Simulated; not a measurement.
# AlH₃ (triplet): correlated methods under varied settings at distance Al1–H2 = 2.991 Å

Aim: run AlH₃ (triplet) at one geometry under a spread of methods and options, and see what each costs and gives.

The runs use an electronic-structure code, Gaussian basis; the settings change from run to run.

16 further runs of the same task are left out: 12 that didn't finish, 4 set aside as unsound or not needed.

### Step 1. What is computed

The geometry derives from a PBE0/def2-TZVP stationary point (not a proven minimum). One bond is set to the value named and the two fragments are kept rigid.

4 atoms, charge 0, spin multiplicity 3.

Atoms are counted from 1 here; the program's logs count them from 0.

Bond lengths: Al1–H3 1.843 Å, Al1–H4 1.843 Å, H3–H4 0.841 Å. Angles: H3–Al1–H4 26.4°, Al1–H3–H4 76.8°, Al1–H4–H3 76.8°.

### Step 2. CCSD on UHF/STO-3G

Input file in.yaml:

```yaml
crystal:
  periodic: [false, false, false]
  atoms:
    - {symbol: Al, position_ang: [0.000000, 0.117262, -0.076135]}
    - {symbol: H, position_ang: [0.000000, -2.605146, -1.314915]}
    - {symbol: H, position_ang: [0.420650, -0.266924, 1.676489]}
    - {symbol: H, position_ang: [-0.420650, -0.266924, 1.676489]}
basis:
  gaussian: {orbitals: STO-3G}
magnetization: {spin_polarized: true, initial_magnetization: 2}
correlation: {method: ccsd, electrons: valence}
```

Command:

```console
$ dft run in.yaml --threads 1 --pin off --events-out ev --progress --plain --max-ram 2393MiB
```

Log, cut to the lines that bear on the results:

```text
Functional definition: HF
  name "HF"
  cite "Fock, Z. Phys. 61, 126 (1930) doi:10.1007/BF01340294"
  parent pbe
[...]
128 factors; integrals over basis functions are off by at most 3.2e-5 eV
[...]
mean field -6541.55729290 eV, -240.3977964872 hartree, gradient 7.2e-6 eV, S^2 2.006129; 5 other end points of the search recorded, 0 dependent functions left out
determinant -6541.55729290 eV, -240.3977964872 hartree, with singles and doubles -6542.95675869 eV, -240.4492259063 hartree
determinant -6540.45689413 eV, -240.3573575784 hartree, with singles and doubles -6541.82661076 eV, -240.4076937361 hartree
determinant -6538.56606245 eV, -240.2878707958 hartree, with singles and doubles -6539.29049411 eV, -240.3144931681 hartree
5 core orbitals not correlated: weight in the atoms' cores, before any rotation towards them, 1.000 or more for the frozen orbitals, at most 0.000 for the correlated occupied ones
reference -6541.55729290 eV, -240.3977964872 hartree; 4, 2 occupied and 3, 5 virtual orbitals, 128 factors
second order -0.84697788 eV of doubles, -0.00000000 eV of singles
cycle   1  -1.40073491 eV  change   -1.3e-3 eV  update   9.0e-4
[...]
cycle   8  -1.40223995 eV  change    1.9e-6 eV  update   3.7e-6
Total energy: -6542.95953285 eV, -240.4493278550 hartree
```

Wall time 0.24 s (1 thread of Arm Neoverse V1, shared host).

From the report: ⟨S²⟩ of the determinant 2.006 (pure triplet: 2.00); correlation -1.4022 eV; T1 0.009; largest double amplitude 0.13.

### Step 3. CASSCF(4,5)/cc-pVDZ

Edit in.yaml of step 2 so:

```diff
@@ -8,4 +8,5 @@
 basis:
-  gaussian: {orbitals: STO-3G}
-magnetization: {spin_polarized: true, initial_magnetization: 2}
-correlation: {method: ccsd, electrons: valence}
+  gaussian: {orbitals: cc-pVDZ}
+magnetization: {spin_polarized: false, initial_magnetization: 2}
+correlation: {active_space: {window: {electrons: 4, orbitals: 5}, states: [{multiplicity: 3, weights: [1, 1, 1, 1]}, {multiplicity: 5, weights: [1]}]}}
+output: {forces: true}
```

Same command.

Log, cut to the lines that bear on the results:

```text
Functional definition: HF
  name "HF"
  cite "Fock, Z. Phys. 61, 126 (1930) doi:10.1007/BF01340294"
  parent pbe
[...]
600 factors; integrals over basis functions are off by at most 2.0e-7 eV
[...]
mean field -6625.16257212 eV, -243.4702338290 hartree, gradient 2.6e-6 eV, S^2 2.000000; 9 other end points of the search recorded, 0 dependent functions left out
reference -6625.16257212 eV, -243.4702338290 hartree; 9, 7 occupied and 24, 26 virtual orbitals, 600 factors
state -6625.62537000 eV, -243.4872413372 hartree
state -6624.49726843 eV, -243.4457843691 hartree
state -6624.09940517 eV, -243.4311631641 hartree
state -6622.80755078 eV, -243.3836883908 hartree
state -6623.46610796 eV, -243.4078899211 hartree
[...]
Total energy: -6624.09914047 eV, -243.4311534365 hartree
Atom 0 at     0.000000     0.117262    -0.076135 Å, force    -0.000000     0.562534    -1.778768 eV/Å
Atom 1 at     0.000000    -2.605146    -1.314915 Å, force     0.000000    -0.157995    -0.072745 eV/Å
Atom 2 at     0.420650    -0.266924     1.676489 Å, force    -1.778990    -0.202270     0.925756 eV/Å
Atom 3 at    -0.420650    -0.266924     1.676489 Å, force     1.778990    -0.202270     0.925756 eV/Å
Dipole moment:     0.000000    -0.107083     0.366783 e Å
```

Wall time 0.99 s (1 thread of Arm Neoverse V1, shared host).

From the report: 100 determinants; active occupations (of the averaged states) 1.50, 1.04, 0.72, 0.57, 0.17.

### Step 4. BCCD/cc-pVDZ

Edit in.yaml of step 3 so:

```diff
@@ -10,3 +10,3 @@
 magnetization: {spin_polarized: false, initial_magnetization: 2}
-correlation: {active_space: {window: {electrons: 4, orbitals: 5}, states: [{multiplicity: 3, weights: [1, 1, 1, 1]}, {multiplicity: 5, weights: [1]}]}}
-output: {forces: true}
+hamiltonian: {xc: {name: r2SCAN}}
+correlation: {method: bccd, electrons: all}
```

Launched as before.

Log, cut to the lines that bear on the results:

```text
Functional definition: r2SCAN
  name "r2SCAN"
  cite "Furness, Kaplan, Ning, Perdew & Sun, J. Phys. Chem. Lett. 11, 8208 (2020) doi:10.1021/acs.jpclett.0c02405"
  cite "Furness, Kaplan, Ning, Perdew & Sun, J. Phys. Chem. Lett. 11, 9248 (2020) doi:10.1021/acs.jpclett.0c03077"
  parent r2scan
[...]
310 factors; integrals over basis functions are off by at most 9.2e-4 eV
[...]
mean field -6639.31603415 eV, -243.9903639650 hartree, gradient 2.3e-7 eV, S^2 2.000000; 1 other end points of the search recorded, 0 dependent functions left out
[...]
reference -6624.91958068 eV, -243.4613040583 hartree; 9, 7 occupied and 24, 26 virtual orbitals, 310 factors
second order -2.08905432 eV of doubles, -0.21450535 eV of singles
cycle   1  -2.75115633 eV  change   -4.5e-1 eV  update   6.7e-2
[...]
cycle  13  -2.94601706 eV  change    1.1e-5 eV  update   1.8e-5
Total energy: -6627.86559774 eV, -243.5695681882 hartree
```

Wall time 3 s (1 thread of Arm Neoverse V1, shared host).

From the report: correlation -2.9460 eV; largest double amplitude 0.11.

### Step 5. MP2 on UHF/cc-pVDZ

Edit in.yaml of step 4 so:

```diff
@@ -9,4 +9,4 @@
   gaussian: {orbitals: cc-pVDZ}
-magnetization: {spin_polarized: false, initial_magnetization: 2}
-hamiltonian: {xc: {name: r2SCAN}}
-correlation: {method: bccd, electrons: all}
+magnetization: {spin_polarized: true, initial_magnetization: 2}
+correlation: {method: mp2, electrons: outside_noble_gas}
+accuracy: high
```

Same command.

Log, cut to the lines that bear on the results:

```text
Functional definition: HF
  name "HF"
  cite "Fock, Z. Phys. 61, 126 (1930) doi:10.1007/BF01340294"
  parent pbe
[...]
672 factors; integrals over basis functions are off by at most 3.0e-9 eV
[...]
mean field -6625.30526938 eV, -243.4754778565 hartree, gradient 5.8e-8 eV, S^2 2.117965; 10 other end points of the search recorded, 0 dependent functions left out
5 core orbitals not correlated: weight in the atoms' cores, before any rotation towards them, 1.000 or more for the frozen orbitals, at most 0.000 for the correlated occupied ones
reference -6625.30526938 eV, -243.4754778565 hartree; 4, 2 occupied and 24, 26 virtual orbitals, 672 factors
second order -1.72242941 eV of doubles, -0.00000000 eV of singles
Total energy: -6627.02769879 eV, -243.5387759700 hartree
```

Run time: 0.6 s. Hardware: 1 thread of Arm Neoverse V1, shared host.

From the report: ⟨S²⟩ of the determinant 2.118 (pure triplet: 2.00).

### Step 6. NEVPT2(6,4)/STO-3G

Edit in.yaml of step 5 so:

```diff
@@ -8,5 +8,4 @@
 basis:
-  gaussian: {orbitals: cc-pVDZ}
-magnetization: {spin_polarized: true, initial_magnetization: 2}
-correlation: {method: mp2, electrons: outside_noble_gas}
-accuracy: high
+  gaussian: {orbitals: STO-3G}
+magnetization: {spin_polarized: false, initial_magnetization: 2}
+correlation: {method: sc_nevpt2, electrons: outside_noble_gas, active_space: {window: {electrons: 6, orbitals: 4}, states: [{multiplicity: 3, weights: [1, 1, 1, 1]}]}}
```

Launched as before.

Log, cut to the lines that bear on the results:

```text
Functional definition: HF
  name "HF"
  cite "Fock, Z. Phys. 61, 126 (1930) doi:10.1007/BF01340294"
  parent pbe
[...]
181 factors; integrals over basis functions are off by at most 3.1e-8 eV
[...]
mean field -6541.54497101 eV, -240.3973436662 hartree, gradient 2.5e-6 eV, S^2 2.000000; 4 other end points of the search recorded, 0 dependent functions left out
reference -6541.54497101 eV, -240.3973436662 hartree; 9, 7 occupied and 3, 5 virtual orbitals, 181 factors
state -6541.41345949 eV, -240.3925107069 hartree
state -6534.85212690 eV, -240.1513861819 hartree
state -6534.05899780 eV, -240.1222392250 hartree
state -6523.71809786 eV, -239.7422181612 hartree
state -6541.41345949 eV, -240.3925107069 hartree; corrected -6542.17433908 eV, -240.4204725160 hartree
state -6534.85212690 eV, -240.1513861819 hartree; corrected -6535.96155940 eV, -240.1921570741 hartree
state -6534.05899780 eV, -240.1222392250 hartree; corrected -6535.55555412 eV, -240.1772366554 hartree
state -6523.71809786 eV, -239.7422181612 hartree; corrected -6527.32105166 eV, -239.8746242713 hartree
Total energy: -6535.25312606 eV, -240.1661226292 hartree
```

Wall time 0.12 s (1 thread of Arm Neoverse V1, shared host).

From the report: 6 determinants; active occupations (of the averaged states) 1.75, 1.50, 1.50, 1.25.

### Step 7. MRCISD+Q(2,4)/cc-pVDZ

Input file in.yaml:

```yaml
crystal:
  periodic: [false, false, false]
  atoms:
    - {symbol: Al, position_ang: [0.000000, 0.117262, -0.076135]}
    - {symbol: H, position_ang: [0.000000, -2.605146, -1.314915]}
    - {symbol: H, position_ang: [0.420650, -0.266924, 1.676489]}
    - {symbol: H, position_ang: [-0.420650, -0.266924, 1.676489]}
basis:
  gaussian: {orbitals: cc-pVDZ}
magnetization: {spin_polarized: false, initial_magnetization: 2}
correlation: {method: fic_mrcisd_q, electrons: outside_noble_gas, active_space: {window: {electrons: 2, orbitals: 4}}}
accuracy: high
```

Launched as before.

Log, cut to the lines that bear on the results:

```text
Functional definition: HF
  name "HF"
  cite "Fock, Z. Phys. 61, 126 (1930) doi:10.1007/BF01340294"
  parent pbe
[...]
672 factors; integrals over basis functions are off by at most 3.0e-9 eV
[...]
mean field -6625.16257214 eV, -243.4702338298 hartree, gradient 2.4e-8 eV, S^2 2.000000; 9 other end points of the search recorded, 0 dependent functions left out
reference -6625.16257214 eV, -243.4702338298 hartree; 9, 7 occupied and 24, 26 virtual orbitals, 672 factors
state -6625.16581320 eV, -243.4703529364 hartree
contracted CI cycle   1: correlation 0.00000000 eV, 0.0000000000 hartree, residual 1.04e1 eV
contracted CI cycle   2: correlation -2.31972537 eV, -0.0852483351 hartree, residual 2.14e0 eV
contracted CI cycle   3: correlation -2.44463194 eV, -0.0898385668 hartree, residual 8.81e-1 eV
contracted CI cycle   4: correlation -2.46857490 eV, -0.0907184544 hartree, residual 4.50e-1 eV
[...]
contracted CI cycle  12: correlation -2.47563160 eV, -0.0909777834 hartree, residual 9.14e-4 eV
contracted CI cycle  13: correlation -2.47563162 eV, -0.0909777841 hartree, residual 3.23e-4 eV
contracted CI cycle  14: correlation -2.47563163 eV, -0.0909777842 hartree, residual 1.20e-4 eV
contracted CI cycle  15: correlation -2.47563163 eV, -0.0909777842 hartree, residual 4.62e-5 eV
contracted CI cycle  16: correlation -2.47563163 eV, -0.0909777842 hartree, residual 1.61e-5 eV
contracted CI cycle  17: correlation -2.47563163 eV, -0.0909777842 hartree, residual 6.03e-6 eV
contracted CI cycle  18: correlation -2.47563163 eV, -0.0909777842 hartree, residual 2.40e-6 eV
contracted CI cycle  19: correlation -2.47563163 eV, -0.0909777842 hartree, residual 1.14e-6 eV
contracted CI cycle  20: correlation -2.47563163 eV, -0.0909777842 hartree, residual 4.60e-7 eV
state -6625.16581320 eV, -243.4703529364 hartree; corrected -6627.86671533 eV, -243.5696092591 hartree
Total energy: -6627.86671533 eV, -243.5696092591 hartree
```

Wall time 3.3 s (1 thread of Arm Neoverse V1, shared host).

From the report: 8 determinants; active occupations 1.00, 1.00, 0.00, 0.00.

### Step 8. CCSD(T)/def2-TZVP

Edit in.yaml of step 7 so:

```diff
@@ -8,5 +8,5 @@
 basis:
-  gaussian: {orbitals: cc-pVDZ}
+  gaussian: {orbitals: def2-TZVP}
 magnetization: {spin_polarized: false, initial_magnetization: 2}
-correlation: {method: fic_mrcisd_q, electrons: outside_noble_gas, active_space: {window: {electrons: 2, orbitals: 4}}}
-accuracy: high
+hamiltonian: {xc: {name: PBE}}
+correlation: {method: ccsd_t, electrons: outside_noble_gas}
```

Launched as before.

Log, cut to the lines that bear on the results:

```text
Functional definition: PBE
  name "PBE"
  cite "Perdew, Burke & Ernzerhof, Phys. Rev. Lett. 77, 3865 (1996) doi:10.1103/PhysRevLett.77.3865"
  parent pbe
[...]
376 factors; integrals over basis functions are off by at most 9.4e-4 eV
[...]
mean field -6636.59062663 eV, -243.8902070861 hartree, gradient 1.7e-6 eV, S^2 2.000000; 4 other end points of the search recorded, 0 dependent functions left out
[...]
5 core orbitals not correlated: weight in the atoms' cores, before any rotation towards them, 1.000 or more for the frozen orbitals, at most 0.000 for the correlated occupied ones
reference -6624.94541049 eV, -243.4622532861 hartree; 4, 2 occupied and 46, 48 virtual orbitals, 376 factors
second order -2.16206928 eV of doubles, -0.21286065 eV of singles
cycle   1  -2.77020825 eV  change   -3.9e-1 eV  update   6.2e-2
[...]
cycle  14  -2.96284671 eV  change    3.1e-7 eV  update   6.5e-6
perturbative correction -0.08107217 eV, -0.0029793474 hartree
Total energy: -6627.98932937 eV, -243.5741152417 hartree
```

Run time: 4 s. Hardware: 1 thread of Arm Neoverse V1, shared host.

From the report: correlation -3.0439 eV; T1 0.033; largest double amplitude 0.10. The orbitals are Kohn-Sham ones, so correlation energy and T1 don't compare with those on Hartree-Fock orbitals.

### Step 9. CCSD/def2-TZVP

Input file in.yaml:

```yaml
crystal:
  periodic: [false, false, false]
  atoms:
    - {symbol: Al, position_ang: [0.000000, 0.117262, -0.076135]}
    - {symbol: H, position_ang: [0.000000, -2.605146, -1.314915]}
    - {symbol: H, position_ang: [0.420650, -0.266924, 1.676489]}
    - {symbol: H, position_ang: [-0.420650, -0.266924, 1.676489]}
basis:
  gaussian: {orbitals: def2-TZVP, point_charges: [{charge: -0.50, position_ang: [2.957, -0.706, 0.736]}]}
magnetization: {spin_polarized: true, initial_magnetization: 2}
hamiltonian: {xc: {name: PBE0}}
correlation: {method: ccsd, electrons: outside_noble_gas}
output: {forces: true}
```

Launched as before.

Log, cut to the lines that bear on the results:

```text
Functional definition: PBE0
  name "PBE0"
  cite "Adamo & Barone, J. Chem. Phys. 110, 6158 (1999) doi:10.1063/1.478522"
  cite "Perdew, Burke & Ernzerhof, Phys. Rev. Lett. 77, 3865 (1996) doi:10.1103/PhysRevLett.77.3865"
  parent pbe
[...]
376 factors; integrals over basis functions are off by at most 9.4e-4 eV
[...]
mean field -6637.28314293 eV, -243.9156565906 hartree, gradient 6.4e-6 eV, S^2 2.034554; 4 other end points of the search recorded, 0 dependent functions left out
5 core orbitals not correlated: weight in the atoms' cores, before any rotation towards them, 1.000 or more for the frozen orbitals, at most 0.000 for the correlated occupied ones
reference -6625.29361705 eV, -243.4750496413 hartree; 4, 2 occupied and 46, 48 virtual orbitals, 376 factors
second order -2.06048043 eV of doubles, -0.09067052 eV of singles
cycle   1  -2.53393975 eV  change   -3.8e-1 eV  update   6.1e-2
[...]
cycle  22  -2.73781723 eV  change    1.3e-7 eV  update   2.5e-7
[...]
Total energy: -6628.03143428 eV, -243.5756625688 hartree
Atom 0 at     0.000000     0.117262    -0.076135 Å, force    -0.006948     0.074940    -1.029487 eV/Å
Atom 1 at     0.000000    -2.605146    -1.314915 Å, force     0.009902     0.159780     0.072121 eV/Å
Atom 2 at     0.420650    -0.266924     1.676489 Å, force    -0.378273     0.059377     0.489328 eV/Å
Atom 3 at    -0.420650    -0.266924     1.676489 Å, force     0.526990    -0.262146     0.433622 eV/Å
Dipole moment:     0.330898    -0.074369     0.312904 e Å
```

Run time: 5.5 s. Hardware: 1 thread of Arm Neoverse V1, shared host.

From the report: ⟨S²⟩ of the determinant 2.035 (pure triplet: 2.00); correlation -2.7378 eV; T1 0.020; largest double amplitude 0.10. The orbitals are Kohn-Sham ones, so correlation energy and T1 don't compare with those on Hartree-Fock orbitals.

### Step 10. NEVPT2(4,10)/cc-pVDZ

Input file in.yaml:

```yaml
crystal:
  periodic: [false, false, false]
  atoms:
    - {symbol: Al, position_ang: [0.000000, 0.117262, -0.076135]}
    - {symbol: H, position_ang: [0.000000, -2.605146, -1.314915]}
    - {symbol: H, position_ang: [0.420650, -0.266924, 1.676489]}
    - {symbol: H, position_ang: [-0.420650, -0.266924, 1.676489]}
basis:
  gaussian: {orbitals: cc-pVDZ}
magnetization: {spin_polarized: false, initial_magnetization: 2}
correlation: {method: sc_nevpt2, electrons: outside_noble_gas, active_space: {window: {electrons: 4, orbitals: 10}, states: [{multiplicity: 3, weights: [0.5, 1, 1, 1]}], root: 1}}
```

Same command.

Log, cut to the lines that bear on the results:

```text
Functional definition: HF
  name "HF"
  cite "Fock, Z. Phys. 61, 126 (1930) doi:10.1007/BF01340294"
  parent pbe
[...]
600 factors; integrals over basis functions are off by at most 2.0e-7 eV
[...]
mean field -6625.16257212 eV, -243.4702338290 hartree, gradient 2.6e-6 eV, S^2 2.000000; 9 other end points of the search recorded, 0 dependent functions left out
reference -6625.16257212 eV, -243.4702338290 hartree; 9, 7 occupied and 24, 26 virtual orbitals, 600 factors
state -6626.33170264 eV, -243.5131985830 hartree
state -6625.36795326 eV, -243.4777814465 hartree
state -6624.47271834 eV, -243.4448821700 hartree
state -6623.24450362 eV, -243.3997461117 hartree
state -6626.33170264 eV, -243.5131985830 hartree; corrected -6627.45650287 eV, -243.5545342290 hartree
state -6625.36795326 eV, -243.4777814465 hartree; corrected -6626.42186927 eV, -243.5165121456 hartree
state -6624.47271834 eV, -243.4448821700 hartree; corrected -6625.56557903 eV, -243.4850440597 hartree
state -6623.24450362 eV, -243.3997461117 hartree; corrected -6624.44033690 eV, -243.4436921742 hartree
Total energy: -6626.42186927 eV, -243.5165121456 hartree
```

It took 12 s on 1 thread of Arm Neoverse V1, shared host.

From the report: 1,008 determinants; active occupations (of the averaged states) 1.56, 1.07, 0.61, 0.50, 0.22, 0.01, 0.01, 0.01, 0.01, 0.00.

### Step 11. The runs in one table

Where basis and cores are those of an earlier FCI/cc-pVDZ run (-6627.8195 eV), and the state is the same kind, the miss against it is given.

```csv
level,correlated,functions,energy (eV),from FCI (meV),time
CCSD on UHF/STO-3G,valence,12,-6542.9595,,0.24 s
"CASSCF(4,5)/cc-pVDZ (mean of several states)",,33,-6624.0991,,0.99 s
BCCD/cc-pVDZ (on r2SCAN orbitals),all,33,-6627.8656,,3 s
MP2 on UHF/cc-pVDZ,outside noble gas,33,-6627.0277,791.8,0.6 s
"NEVPT2(6,4)/STO-3G (mean of several states)",outside noble gas,12,-6535.2531,,0.12 s
"MRCISD+Q(2,4)/cc-pVDZ",outside noble gas,33,-6627.8667,-47.2,3.3 s
CCSD(T)/def2-TZVP (on PBE orbitals),outside noble gas,55,-6627.9893,,4 s
"CCSD/def2-TZVP (beside a point charge, on PBE0 orbitals)",outside noble gas,55,-6628.0314,,5.5 s
"NEVPT2(4,10)/cc-pVDZ (excited root 1 of an average)",outside noble gas,33,-6626.4219,,12 s
```

### Step 12. Summary of results

| quantity | value |
| --- | --- |
| runs | 9 |
| quickest | NEVPT2(6,4)/STO-3G (mean of several states), 0.12 s |
| slowest | NEVPT2(4,10)/cc-pVDZ (excited root 1 of an average), 12 s |

In words: Total energies in different bases, with other cores or another treatment of relativity can't be set against each other. NEVPT2(4,10)/cc-pVDZ (excited root 1 of an average) took 100 times as long as NEVPT2(6,4)/STO-3G (mean of several states); the jobs differ in more than the method. Among the correlated runs with a miss given, it spans -47 to +792 meV.
